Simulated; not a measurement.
# B₂HCl (singlet): one geometry, many settings at a displaced geometry (v1)

What do other methods and options give for B₂HCl (singlet) at this geometry, and how long do they take?

Method: the settings change from run to run; program: unnamed code, Gaussian basis.

18 further runs of the same task are left out: 7 that didn't finish, 11 set aside as unsound or not needed.

### 1 What is computed

The geometry is a PBE0/def2-TZVP stationary point (not a proven minimum) with its atoms shifted at random (size 0.040 Å).

4 atoms, charge 0, spin multiplicity 1.

Atoms are counted from 1 here; the program's logs count them from 0.

Bond lengths: B1–B2 1.527 Å, B1–H4 1.152 Å, B2–Cl3 1.722 Å. Angles: B2–B1–H4 176.8°, B1–B2–Cl3 176.9°.

Geometry (Å):

```xyz
4

B     0.0023   -0.0018    0.9058
B     0.0015   -0.0180   -0.6209
Cl    0.0495    0.0413   -2.3413
H    -0.0533   -0.0215    2.0563
```

### 2 CCSD on RHF/cc-pVDZ

in.yaml reads:

```yaml
crystal:
  periodic: [false, false, false]
  atoms:
    - {symbol: B, position_ang: [0.002337, -0.001845, 0.905846]}
    - {symbol: B, position_ang: [0.001504, -0.017987, -0.620904]}
    - {symbol: Cl, position_ang: [0.049468, 0.041323, -2.341267]}
    - {symbol: H, position_ang: [-0.053309, -0.021491, 2.056326]}
basis:
  gaussian: {orbitals: cc-pVDZ}
magnetization: {spin_polarized: false}
correlation: {method: ccsd, electrons: valence}
accuracy: high
```

Command:

```sh
$ dft run in.yaml --threads 1 --pin off --events-out ev --progress --plain --max-ram 2393MiB
```

Output, shortened:

```text
Functional definition: HF
  name "HF"
  cite "Fock, Z. Phys. 61, 126 (1930) doi:10.1007/BF01340294"
  parent pbe
[...]
1015 factors; integrals over basis functions are off by at most 4.0e-9 eV
[...]
mean field -13860.10448143 eV, -509.3494449762 hartree, gradient 1.1e-8 eV, S^2 0.000000; 6 other end points of the search recorded, 0 dependent functions left out; unrestricted orbitals would lower it
determinant -13860.10448143 eV, -509.3494449762 hartree, with singles and doubles -13868.55621140 eV, -509.6600403239 hartree
determinant -13860.09913154 eV, -509.3492483717 hartree, with singles and doubles -13868.55019259 eV, -509.6598191366 hartree
determinant -13860.10448143 eV, -509.3494449762 hartree, with singles and doubles -13868.56157992 eV, -509.6602376132 hartree
determinant -13860.09913154 eV, -509.3492483717 hartree, with singles and doubles -13868.55565434 eV, -509.6600198525 hartree
7 core orbitals not correlated: weight in the atoms' cores, before any rotation towards them, 1.000 or more for the frozen orbitals, at most 0.000 for the correlated occupied ones
reference -13860.10448143 eV, -509.3494449762 hartree; 7, 7 occupied and 37, 37 virtual orbitals, 1015 factors
second order -7.43223966 eV of doubles, -0.00000000 eV of singles
cycle   1  -8.45709967 eV  change   -1.2e-6 eV  update   1.8e-6
[...]
cycle  19  -8.45710042 eV  change   2.7e-10 eV  update   1.5e-9
Total energy: -13868.56158185 eV, -509.6602376843 hartree
```

It took 13 s on 1 thread of Intel Xeon at 2.50GHz, shared host.

From the report: correlation -8.4571 eV; T1 0.016; largest double amplitude 0.12.

### 3 CCSD on UHF/def2-SVP

in.yaml, as its differences from that of step 2:

```diff
@@ -8,5 +8,4 @@
 basis:
-  gaussian: {orbitals: cc-pVDZ}
-magnetization: {spin_polarized: false}
-correlation: {method: ccsd, electrons: valence}
-accuracy: high
+  gaussian: {orbitals: def2-SVP}
+magnetization: {spin_polarized: true, initial_magnetization: 0}
+correlation: {method: ccsd, electrons: all}
```

The command is unchanged.

Output, shortened:

```text
Functional definition: HF
  name "HF"
  cite "Fock, Z. Phys. 61, 126 (1930) doi:10.1007/BF01340294"
  parent pbe
[...]
501 factors; integrals over basis functions are off by at most 1.3e-3 eV
[...]
mean field -13855.77457663 eV, -509.1903239097 hartree, gradient 2.3e-9 eV, S^2 1.006302; 15 other end points of the search recorded, 0 dependent functions left out
determinant -13855.77457663 eV, -509.1903239097 hartree, with singles and doubles -13864.15411591 eV, -509.4982662986 hartree
determinant -13854.86496154 eV, -509.1568961720 hartree, with singles and doubles -13863.63690599 eV, -509.4792591844 hartree
determinant -13854.85956008 eV, -509.1566976720 hartree, with singles and doubles -13863.63063560 eV, -509.4790287520 hartree
reference -13855.77457663 eV, -509.1903239097 hartree; 14, 14 occupied and 37, 37 virtual orbitals, 501 factors
second order -7.45691789 eV of doubles, -0.00000000 eV of singles
cycle   1  -8.38149086 eV  change   -2.0e-3 eV  update   4.8e-3
[...]
cycle   9  -8.39041724 eV  change   -1.3e-6 eV  update   6.4e-6
WARN: the results are in doubt because among natural orbitals full CI differs from the method by +0.579 eV
Total energy: -13864.16499387 eV, -509.4986660562 hartree
In doubt: among natural orbitals full CI differs from the method by +0.579 eV
```

It took 74 s on 1 thread of Intel Xeon at 2.50GHz, shared host.

From the report: ⟨S²⟩ of the determinant 1.006 (pure singlet: 0.00); correlation -8.3904 eV; T1 0.011; largest double amplitude 0.14. The determinant is far from a pure spin state, so its energy mixes those of several spin states (harmless only where they are near-degenerate, as at dissociation). Mind the lines of doubt at the end of the log.

### 4 BCCD on RHF/cc-pVDZ

in.yaml, as its differences from that of step 3:

```diff
@@ -8,4 +8,5 @@
 basis:
-  gaussian: {orbitals: def2-SVP}
-magnetization: {spin_polarized: true, initial_magnetization: 0}
-correlation: {method: ccsd, electrons: all}
+  gaussian: {orbitals: cc-pVDZ}
+magnetization: {spin_polarized: false}
+correlation: {method: bccd, electrons: valence}
+scf: {omitted_lower_state_checks: [cluster_reference]}
```

Launched as before.

Output, shortened:

```text
Functional definition: HF
  name "HF"
  cite "Fock, Z. Phys. 61, 126 (1930) doi:10.1007/BF01340294"
  parent pbe
[...]
502 factors; integrals over basis functions are off by at most 1.3e-3 eV
[...]
mean field -13860.10446453 eV, -509.3494443554 hartree, gradient 3.1e-9 eV, S^2 0.000000; 5 other end points of the search recorded, 0 dependent functions left out; unrestricted orbitals would lower it
7 core orbitals not correlated: weight in the atoms' cores, before any rotation towards them, 1.000 or more for the frozen orbitals, at most 0.000 for the correlated occupied ones
reference -13860.10446453 eV, -509.3494443554 hartree; 7, 7 occupied and 37, 37 virtual orbitals, 502 factors
second order -7.43221749 eV of doubles, -0.00000000 eV of singles
cycle   1  -8.12760501 eV  change   -7.0e-1 eV  update   8.0e-2
[...]
cycle  13  -8.44271090 eV  change   -1.5e-5 eV  update   7.1e-6
Total energy: -13868.54717544 eV, -509.6597082584 hartree
Checks for a lower state left out: cluster_reference
```

Run time: 4.4 s. Hardware: 1 thread of Intel Xeon at 2.50GHz, shared host.

From the report: correlation -8.4427 eV; largest double amplitude 0.12.

### 5 BCCD(T)/cc-pVDZ

in.yaml, as its differences from that of step 4:

```diff
@@ -9,4 +9,4 @@
   gaussian: {orbitals: cc-pVDZ}
-magnetization: {spin_polarized: false}
-correlation: {method: bccd, electrons: valence}
-scf: {omitted_lower_state_checks: [cluster_reference]}
+magnetization: {spin_polarized: true, initial_magnetization: 0}
+hamiltonian: {xc: {name: r2SCAN}, pseudopotentials: {relativity: none}}
+correlation: {method: bccd_t, electrons: outside_noble_gas}
```

Launched as before.

Output, shortened:

```text
Functional definition: r2SCAN
  name "r2SCAN"
  cite "Furness, Kaplan, Ning, Perdew & Sun, J. Phys. Chem. Lett. 11, 8208 (2020) doi:10.1021/acs.jpclett.0c02405"
  cite "Furness, Kaplan, Ning, Perdew & Sun, J. Phys. Chem. Lett. 11, 9248 (2020) doi:10.1021/acs.jpclett.0c03077"
  parent r2scan
[...]
502 factors; integrals over basis functions are off by at most 1.3e-3 eV
[...]
mean field -13887.47088032 eV, -510.3551415861 hartree, gradient 1.1e-6 eV, S^2 1.008382; 13 other end points of the search recorded, 0 dependent functions left out
7 core orbitals not correlated: weight in the atoms' cores, before any rotation towards them, 1.000 or more for the frozen orbitals, at most 0.000 for the correlated occupied ones
reference -13860.69156162 eV, -509.3710197752 hartree; 7, 7 occupied and 37, 37 virtual orbitals, 502 factors
second order -7.37243806 eV of doubles, -0.22092732 eV of singles
cycle   1  -8.04122471 eV  change   -4.5e-1 eV  update   7.7e-2
[...]
cycle  12  -8.33018780 eV  change   -6.0e-6 eV  update   1.3e-5
perturbative correction -0.29297426 eV, -0.0107666056 hartree
WARN: the results are in doubt because among natural orbitals full CI differs from the method by +0.671 eV
Total energy: -13869.31472368 eV, -509.6879151360 hartree
In doubt: among natural orbitals full CI differs from the method by +0.671 eV
```

Wall time 1.8 min (1 thread of Intel Xeon at 2.50GHz, shared host).

From the report: ⟨S²⟩ of the determinant 1.008 (pure singlet: 0.00); correlation -8.6232 eV; largest double amplitude 0.14. The determinant is far from a pure spin state, so its energy mixes those of several spin states (harmless only where they are near-degenerate, as at dissociation). The program marks this result as in doubt; its last lines say why.

### 6 CCSD on RHF/def2-SVP

in.yaml reads:

```yaml
crystal:
  periodic: [false, false, false]
  atoms:
    - {symbol: B, position_ang: [0.002337, -0.001845, 0.905846]}
    - {symbol: B, position_ang: [0.001504, -0.017987, -0.620904]}
    - {symbol: Cl, position_ang: [0.049468, 0.041323, -2.341267]}
    - {symbol: H, position_ang: [-0.053309, -0.021491, 2.056326]}
basis:
  gaussian: {orbitals: def2-SVP}
magnetization: {spin_polarized: false}
correlation: {method: ccsd, electrons: all}
output: {forces: true}
```

Launched as before.

Output, shortened:

```text
Functional definition: HF
  name "HF"
  cite "Fock, Z. Phys. 61, 126 (1930) doi:10.1007/BF01340294"
  parent pbe
[...]
501 factors; integrals over basis functions are off by at most 1.3e-3 eV
[...]
mean field -13854.86496154 eV, -509.1568961720 hartree, gradient 1.9e-9 eV, S^2 0.000000; 6 other end points of the search recorded, 0 dependent functions left out; unrestricted orbitals would lower it
determinant -13854.86496154 eV, -509.1568961720 hartree, with singles and doubles -13863.63681917 eV, -509.4792559938 hartree
determinant -13854.85956010 eV, -509.1566976725 hartree, with singles and doubles -13863.63055319 eV, -509.4790257235 hartree
determinant -13854.86496154 eV, -509.1568961720 hartree, with singles and doubles -13863.64106063 eV, -509.4794118648 hartree
determinant -13854.85956010 eV, -509.1566976725 hartree, with singles and doubles -13863.63487495 eV, -509.4791845452 hartree
reference -13854.86496154 eV, -509.1568961720 hartree; 14, 14 occupied and 37, 37 virtual orbitals, 501 factors
second order -7.79690662 eV of doubles, -0.00000000 eV of singles
cycle   1  -8.77609866 eV  change    4.3e-7 eV  update   2.9e-6
[...]
cycle  14  -8.77609752 eV  change   1.3e-10 eV  update   3.3e-9
[...]
Total energy: -13863.64105906 eV, -509.4794118072 hartree
Atom 0 at     0.002337    -0.001845     0.905846 Å, force     0.038482     0.031211    -0.660678 eV/Å
Atom 1 at     0.001504    -0.017987    -0.620904 Å, force     0.014414     0.045293    -1.000625 eV/Å
Atom 2 at     0.049468     0.041323    -2.341267 Å, force    -0.013883    -0.041692     0.679150 eV/Å
Atom 3 at    -0.053309    -0.021491     2.056326 Å, force    -0.039013    -0.034813     0.982153 eV/Å
Dipole moment:     0.002426    -0.004040    -0.071627 e Å
```

Run time: 26 s. Hardware: 1 thread of Intel Xeon at 2.50GHz, shared host.

From the report: correlation -8.7761 eV; T1 0.012; largest double amplitude 0.12.

### 7 CCSDT on RHF/6-31G

in.yaml, as its differences from that of step 6:

```diff
@@ -8,5 +8,5 @@
 basis:
-  gaussian: {orbitals: def2-SVP}
+  gaussian: {orbitals: 6-31G}
 magnetization: {spin_polarized: false}
-correlation: {method: ccsd, electrons: all}
-output: {forces: true}
+correlation: {method: ccsdt, electrons: outside_noble_gas}
+accuracy: high
```

Launched as before.

Output, shortened:

```text
Functional definition: HF
  name "HF"
  cite "Fock, Z. Phys. 61, 126 (1930) doi:10.1007/BF01340294"
  parent pbe
[...]
703 factors; integrals over basis functions are off by at most 3.9e-9 eV
[...]
mean field -13858.17707686 eV, -509.2786141647 hartree, gradient 1.5e-8 eV, S^2 0.000000; 7 other end points of the search recorded, 0 dependent functions left out; unrestricted orbitals would lower it
[...]
determinant -13858.17707686 eV, -509.2786141647 hartree, with singles and doubles -13862.57260072 eV, -509.4401466873 hartree
determinant -13858.17354148 eV, -509.2784842421 hartree, with singles and doubles -13862.56780591 eV, -509.4399704811 hartree
determinant -13858.17707686 eV, -509.2786141647 hartree, with singles and doubles -13862.57611138 eV, -509.4402757017 hartree
determinant -13858.17354148 eV, -509.2784842421 hartree, with singles and doubles -13862.57139874 eV, -509.4401025153 hartree
7 core orbitals not correlated: weight in the atoms' cores, before any rotation towards them, 1.000 or more for the frozen orbitals, at most 0.000 for the correlated occupied ones
reference -13858.17707686 eV, -509.2786141647 hartree; 7, 7 occupied and 19, 19 virtual orbitals, 703 factors
second order -3.60292708 eV of doubles, -0.00000000 eV of singles
cycle   1  -4.08241940 eV  change   -4.8e-1 eV  update   9.1e-2
[...]
cycle  79  -4.62707923 eV  change   5.7e-10 eV  update  4.3e-10
WARN: these amplitudes may be one of several solutions (largest doubles amplitude 0.67, level shift 0.00 eV)
Total energy: -13862.80415609 eV, -509.4486561902 hartree
```

Run time: 27 s. Hardware: 1 thread of Intel Xeon at 2.50GHz, shared host.

From the report: correlation -4.6271 eV; T1 0.016; largest double amplitude 0.67. The report flags that the cluster equations may have other roots.

### 8 CCSD on UHF/cc-pVDZ

in.yaml, as its differences from that of step 7:

```diff
@@ -8,5 +8,6 @@
 basis:
-  gaussian: {orbitals: 6-31G}
-magnetization: {spin_polarized: false}
-correlation: {method: ccsdt, electrons: outside_noble_gas}
+  gaussian: {orbitals: cc-pVDZ}
+magnetization: {spin_polarized: true, initial_magnetization: 0}
+correlation: {method: ccsd, electrons: valence}
 accuracy: high
+output: {forces: true}
```

Launched as before.

Output, shortened:

```text
Functional definition: HF
  name "HF"
  cite "Fock, Z. Phys. 61, 126 (1930) doi:10.1007/BF01340294"
  parent pbe
[...]
1015 factors; integrals over basis functions are off by at most 4.0e-9 eV
[...]
mean field -13861.05090883 eV, -509.3842255418 hartree, gradient 1.5e-10 eV, S^2 1.009697; 17 other end points of the search recorded, 0 dependent functions left out
determinant -13861.05090883 eV, -509.3842255418 hartree, with singles and doubles -13869.08604009 eV, -509.6795111690 hartree
determinant -13860.10448143 eV, -509.3494449762 hartree, with singles and doubles -13868.55632117 eV, -509.6600443577 hartree
determinant -13860.09913154 eV, -509.3492483717 hartree, with singles and doubles -13868.55030047 eV, -509.6598231013 hartree
7 core orbitals not correlated: weight in the atoms' cores, before any rotation towards them, 1.000 or more for the frozen orbitals, at most 0.000 for the correlated occupied ones
reference -13861.05090883 eV, -509.3842255418 hartree; 7, 7 occupied and 37, 37 virtual orbitals, 1015 factors
second order -7.06407338 eV of doubles, -0.00000000 eV of singles
cycle   1  -8.03703754 eV  change   -1.9e-3 eV  update   4.7e-3
[...]
cycle  33  -8.04559482 eV  change  -1.9e-10 eV  update   1.6e-9
WARN: the results are in doubt because among natural orbitals full CI differs from the method by +0.596 eV
[...]
Total energy: -13869.09650365 eV, -509.6798956978 hartree
Atom 0 at     0.002337    -0.001845     0.905846 Å, force    -0.033274    -0.039124    -0.948399 eV/Å
Atom 1 at     0.001504    -0.017987    -0.620904 Å, force     0.066906     0.094432    -0.363750 eV/Å
Atom 2 at     0.049468     0.041323    -2.341267 Å, force    -0.021289    -0.046270     0.248008 eV/Å
Atom 3 at    -0.053309    -0.021491     2.056326 Å, force    -0.012344    -0.009038     1.064140 eV/Å
Dipole moment:     0.000301    -0.000807    -0.050691 e Å
In doubt: among natural orbitals full CI differs from the method by +0.596 eV
```

It took 93 s on 1 thread of Intel Xeon at 2.50GHz, shared host; peak memory 0.28 GiB.

From the report: ⟨S²⟩ of the determinant 1.010 (pure singlet: 0.00); correlation -8.0456 eV; T1 0.015; largest double amplitude 0.13. The determinant is far from a pure spin state, so its energy mixes those of several spin states (harmless only where they are near-degenerate, as at dissociation). Mind the lines of doubt at the end of the log.

### 9 BCCD(T) on UHF/6-31G

in.yaml, as its differences from that of step 8:

```diff
@@ -8,6 +8,4 @@
 basis:
-  gaussian: {orbitals: cc-pVDZ}
+  gaussian: {orbitals: 6-31G}
 magnetization: {spin_polarized: true, initial_magnetization: 0}
-correlation: {method: ccsd, electrons: valence}
-accuracy: high
-output: {forces: true}
+correlation: {method: bccd_t, electrons: all}
```

Same command.

Output, shortened:

```text
Functional definition: HF
  name "HF"
  cite "Fock, Z. Phys. 61, 126 (1930) doi:10.1007/BF01340294"
  parent pbe
[...]
424 factors; integrals over basis functions are off by at most 2.2e-4 eV
[...]
mean field -13859.00283134 eV, -509.3089600823 hartree, gradient 4.9e-12 eV, S^2 1.000476; 18 other end points of the search recorded, 0 dependent functions left out
reference -13859.00283134 eV, -509.3089600823 hartree; 14, 14 occupied and 19, 19 virtual orbitals, 424 factors
second order -3.48964145 eV of doubles, -0.00000000 eV of singles
cycle   1  -3.93238090 eV  change   -4.4e-1 eV  update   7.9e-2
[...]
cycle  13  -4.25836136 eV  change   -2.1e-5 eV  update   2.5e-5
perturbative correction -0.21603511 eV, -0.0079391439 hartree
WARN: the results are in doubt because among natural orbitals full CI differs from the method by +0.631 eV
Total energy: -13863.47722781 eV, -509.4733911198 hartree
In doubt: among natural orbitals full CI differs from the method by +0.631 eV
```

It took 35 s on 1 thread of Intel Xeon at 2.50GHz, shared host.

From the report: ⟨S²⟩ of the determinant 1.000 (pure singlet: 0.00); correlation -4.4744 eV; largest double amplitude 0.28. The determinant is far from a pure spin state, so its energy mixes those of several spin states (harmless only where they are near-degenerate, as at dissociation). Mind the lines of doubt at the end of the log.

### 10 BCCD/cc-pVDZ

in.yaml, as its differences from that of step 9:

```diff
@@ -8,4 +8,6 @@
 basis:
-  gaussian: {orbitals: 6-31G}
-magnetization: {spin_polarized: true, initial_magnetization: 0}
-correlation: {method: bccd_t, electrons: all}
+  gaussian: {orbitals: cc-pVDZ, fitting: {mean_field: def2-universal-jkfit}}
+magnetization: {spin_polarized: false}
+hamiltonian: {xc: {name: r2SCAN}}
+correlation: {method: bccd, electrons: outside_noble_gas}
+output: {forces: true}
```

Same command.

Output, shortened:

```text
Functional definition: r2SCAN
  name "r2SCAN"
  cite "Furness, Kaplan, Ning, Perdew & Sun, J. Phys. Chem. Lett. 11, 8208 (2020) doi:10.1021/acs.jpclett.0c02405"
  cite "Furness, Kaplan, Ning, Perdew & Sun, J. Phys. Chem. Lett. 11, 9248 (2020) doi:10.1021/acs.jpclett.0c03077"
  parent r2scan
[...]
296 factors; integrals over basis functions are off by at most 2.1e-1 eV
[...]
mean field -13886.48271104 eV, -510.3188270348 hartree, gradient 1.6e-9 eV, S^2 0.000000; 4 other end points of the search recorded, 0 dependent functions left out; unrestricted orbitals would lower it
unrestricted determinant -13861.04971608 eV, -509.3841817089 hartree, S^2 1.0097
7 core orbitals not correlated: weight in the atoms' cores, before any rotation towards them, 1.000 or more for the frozen orbitals, at most 0.000 for the correlated occupied ones
reference -13859.74063022 eV, -509.3360736911 hartree; 7, 7 occupied and 37, 37 virtual orbitals, 296 factors
second order -7.76367778 eV of doubles, -0.22534282 eV of singles
cycle   1  -8.41761422 eV  change   -4.4e-1 eV  update   8.5e-2
[...]
cycle   8  -8.74395562 eV  change   -2.5e-9 eV  update   2.6e-9
[...]
Total energy: -13868.48458584 eV, -509.6574081332 hartree
Atom 0 at     0.002337    -0.001845     0.905846 Å, force     0.034729     0.026029    -0.486062 eV/Å
Atom 1 at     0.001504    -0.017987    -0.620904 Å, force     0.011248     0.034953    -0.846470 eV/Å
Atom 2 at     0.049468     0.041323    -2.341267 Å, force    -0.006249    -0.029531     0.300223 eV/Å
Atom 3 at    -0.053309    -0.021491     2.056326 Å, force    -0.039728    -0.031451     1.032309 eV/Å
Dipole moment:     0.001099    -0.004788    -0.034900 e Å
```

Wall time 26 s (1 thread of Intel Xeon at 2.50GHz, shared host).

From the report: correlation -8.7440 eV; largest double amplitude 0.12.

### 11 The runs in one table

 † marks a result that the program doubts.

| level | correlated | functions | energy (eV) | time |
| --- | --- | --- | --- | --- |
| CCSD on RHF/cc-pVDZ | valence | 51 | -13868.5616 | 13 s |
| CCSD on UHF/def2-SVP † | all | 51 | -13864.1650 | 74 s |
| BCCD on RHF/cc-pVDZ | valence | 51 | -13868.5472 | 4.4 s |
| BCCD(T)/cc-pVDZ (on r2SCAN orbitals) † | outside noble gas | 51 | -13869.3147 | 1.8 min |
| CCSD on RHF/def2-SVP | all | 51 | -13863.6411 | 26 s |
| CCSDT on RHF/6-31G † | outside noble gas | 33 | -13862.8042 | 27 s |
| CCSD on UHF/cc-pVDZ † | valence | 51 | -13869.0965 | 93 s |
| BCCD(T) on UHF/6-31G † | all | 33 | -13863.4772 | 35 s |
| BCCD/cc-pVDZ (on r2SCAN orbitals) | outside noble gas | 51 | -13868.4846 | 26 s |

### 12 Summary of results

| quantity | value |
| --- | --- |
| runs | 9 |
| quickest | BCCD on RHF/cc-pVDZ, 4.4 s |
| slowest | BCCD(T)/cc-pVDZ (on r2SCAN orbitals) †, 1.8 min |

What this shows: Total energies in different bases, with other cores or another treatment of relativity can't be set against each other. BCCD(T)/cc-pVDZ (on r2SCAN orbitals) † took 24 times as long as BCCD on RHF/cc-pVDZ; the jobs differ in more than the method.
